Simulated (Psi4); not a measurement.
**TPSS/aug-cc-pVTZ run of H2O (water)**

Aim: the vertical singlet–triplet gap of H2O (water) at TPSS/aug-cc-pVTZ, from 2 runs. 

The calculation is run with Psi4 1.11.

1 further run of the same task is left out (it didn't finish).

**Experimental background.**

NIST CCCBDB quotes, for the gas: dipole moment 1.85 D.

The runs below are set against these values where they give the same quantity.

**1. The system as given**

H2O: 3 atoms, total charge 0, spin state singlet. As SMILES, `O`. Geometry: relaxed at PBE0-D4/def2-TZVP.

Bond lengths: O1–H2 0.960 Å, O1–H3 0.960 Å. Angles: H2–O1–H3 105.1°.

**2. The energy at TPSS/aug-cc-pVTZ**

File h2o.dat:

```
memory 1600 MB

molecule geom {
  0 1
  O     -0.302700     0.200200    -0.140600
  H      0.466500     0.548400     0.315300
  H     -0.163800    -0.748600    -0.174700
  symmetry c1
}

set globals {
  basis                aug-cc-pVTZ
  puream               true
  e_convergence        1e-09
  d_convergence        1e-08
  scf_type             pk
  dft_radial_points    99
  dft_spherical_points 590
}

e, wfn = energy('tpss', return_wfn=True)
oeprop(wfn, 'WIBERG_LOWDIN_INDICES', 'QUADRUPOLE', 'MAYER_INDICES', title='TPSS')
print_variables()
```

On the command line:

```
$ psi4 -n 1 h2o.dat h2o.out
```

h2o.out:

```text
[...]
  Running in c1 symmetry.
[...]
  Nuclear repulsion =    9.171300754468179
[...]
  Multiplicity = 1
[...]
  Nalpha       = 5
  Nbeta        = 5
[...]
    Number of basis functions: 92
[...]
   @RKS iter   1:   -76.25278052516009   -1.38462e-01   8.66348e-03 DIIS/ADIIS
[...]
   @RKS iter   9:   -76.46656792920950   -1.02318e-12   6.85035e-10 DIIS
[...]
    Orbital Energies [Eh]
    ---------------------
    Doubly Occupied:
       1A    -18.891539     2A     -0.952239     3A     -0.490274
       4A     -0.346312     5A     -0.269153
[...]
  @RKS Final Energy:   -76.46656792920950
   => Energetics <=
    Nuclear Repulsion Energy =              9.1713007544681791
    One-Electron Energy =                -122.9891571386704499
    Two-Electron Energy =                  46.6844330346984222
    DFT Exchange-Correlation Energy =      -9.3331445797056496
    Empirical Dispersion Energy =           0.0000000000000000
    VV10 Nonlocal Energy =                  0.0000000000000000
    Total Energy =                        -76.4665679292095035
[...]
 Multipole Moments:
 ------------------------------------------------------------------------------------
     Multipole            Electronic (a.u.)      Nuclear  (a.u.)        Total (a.u.)
 ------------------------------------------------------------------------------------
 L = 1.  Multiply by 2.5417464519 to convert [e a0] to [Debye]
 Dipole X            :         -0.2265769            0.8318109            0.6052341
 Dipole Y            :          0.1368449           -0.5024246           -0.3655797
 Dipole Z            :          0.0000000            0.0000000            0.0000000
 Magnitude           :                                                    0.7070762
 L = 2.  Multiply by 1.3450342976 to convert [e a0^2] to [Debye ang]
 Quadrupole XX       :         -6.9341150            2.6032703           -4.3308447
 Quadrupole XY       :         -0.3249072            0.9294148            0.6045076
[...]
```

Wall time 12 s (1 thread of Intel Xeon 6975P-C (Granite Rapids), shared host); peak memory 0.94 GiB.

**3. The triplet: energy and gradient at UTPSS/aug-cc-pVTZ**

File calc.py:

```python
import psi4

psi4.set_memory(1600000000)
psi4.set_num_threads(1)
psi4.core.set_output_file('h2o.out', False)

geom = psi4.geometry("""
0 3
O     -0.302700     0.200200    -0.140600
H      0.466500     0.548400     0.315300
H     -0.163800    -0.748600    -0.174700
symmetry c1
no_reorient
no_com
""")

psi4.set_options({
    'basis': 'aug-cc-pVTZ',
    'reference': 'uks',
    'puream': True,
    'e_convergence': 1e-09,
    'd_convergence': 1e-08,
    'scf_type': 'pk',
    'dft_radial_points': 99,
    'dft_spherical_points': 590,
    'maxiter': 100,
})

E, wfn = psi4.gradient('tpss', return_wfn=True)
print('gradient / Eh bohr^-1')
print(E.np.round(6))
print(f'energy = {wfn.energy():.10f} Eh')
```

On the command line:

```
$ python calc.py
```

h2o.out:

```text
[...]
  Running in c1 symmetry.
[...]
  Nuclear repulsion =    9.171300754468179
[...]
  Multiplicity = 3
[...]
  Nalpha       = 6
  Nbeta        = 4
[...]
    Number of basis functions: 92
[...]
   @UKS iter   1:   -76.17564067266751   -6.13223e-02   3.46560e-03 DIIS/ADIIS
[...]
   @UKS iter   9:   -76.20773169947070   -4.70379e-12   7.04834e-09 DIIS
[...]
   @S^2 Observed:                2.002140715E+00
[...]
    Orbital Energies [Eh]
    ---------------------
    Alpha Occupied:
       1A    -19.142138     2A     -1.173847     3A     -0.667015
       4A     -0.544435     5A     -0.541520     6A     -0.108305
    Alpha Virtual:
       7A     -0.042334     8A      0.016154     9A      0.027954
      10A      0.039478    11A      0.041058    12A      0.094915
      13A      0.103204    14A      0.125779    15A      0.151068
      16A      0.153376    17A      0.247238    18A      0.250295
      19A      0.255765    20A      0.388806    21A      0.422755
      22A      0.475323    23A      0.483494    24A      0.490247
      25A      0.590931    26A      0.592410    27A      0.612916
[...]
  @UKS Final Energy:   -76.20773169947070
   => Energetics <=
    Nuclear Repulsion Energy =              9.1713007544681791
    One-Electron Energy =                -120.9287002998218270
    Two-Electron Energy =                  44.7367687705558197
    DFT Exchange-Correlation Energy =      -9.1871009246728583
    Empirical Dispersion Energy =           0.0000000000000000
    VV10 Nonlocal Energy =                  0.0000000000000000
    Total Energy =                        -76.2077316994706990
[...]
 Multipole Moments:
 ------------------------------------------------------------------------------------
     Multipole            Electronic (a.u.)      Nuclear  (a.u.)        Total (a.u.)
 ------------------------------------------------------------------------------------
 L = 1.  Multiply by 2.5417464519 to convert [e a0] to [Debye]
 Dipole X            :          3.6024599           -4.0041407           -0.4016808
 Dipole Y            :         -2.3827461            2.6482622            0.2655161
 Dipole Z            :          1.6732762           -1.8598685           -0.1865922
 Magnitude           :                                                    0.5163941
[...]
  -Total Gradient:
     Atom            X                  Y                   Z
    ------   -----------------  -----------------  -----------------
       1        0.083619514264    -0.055327198768     0.038837488493
       2       -0.073155021553    -0.036853296342    -0.043788651289
       3       -0.010464702668     0.092180635059     0.004951065399
[...]
```

On the terminal:

```text
gradient / Eh bohr^-1
[[ 0.08362  -0.055327  0.038837]
 [-0.073155 -0.036853 -0.043789]
 [-0.010465  0.092181  0.004951]]
energy = -76.2077316995 Eh
```

Run time: 21 s. Hardware: 1 thread of Intel Xeon 6975P-C (Granite Rapids), shared host; peak memory 0.92 GiB.

**4. Outcome**

Level: TPSS/aug-cc-pVTZ.

```
                                        quantity         value
                           singlet: total energy  -76.46657 Eh
                          singlet: dipole moment        1.80 D
                            singlet: HOMO energy      -7.32 eV
                            singlet: LUMO energy      -0.78 eV
                          singlet: HOMO–LUMO gap       6.55 eV
                           triplet: total energy  -76.20773 Eh
                          triplet: dipole moment        1.31 D
     triplet: HOMO energy (highest over α and β)      -2.95 eV
                                   triplet: ⟨S²⟩         2.002
               triplet: largest force on an atom    5.529 eV/Å
vertical energy of the triplet above the singlet      7.043 eV
```

At this shape the triplet lies 7.04 eV (680 kJ/mol) above the singlet. At TPSS/aug-cc-pVTZ: Experiment gives 1.85 D for the dipole moment (NIST CCCBDB), so the computed value is 0.05 D (2.9 %) too low.
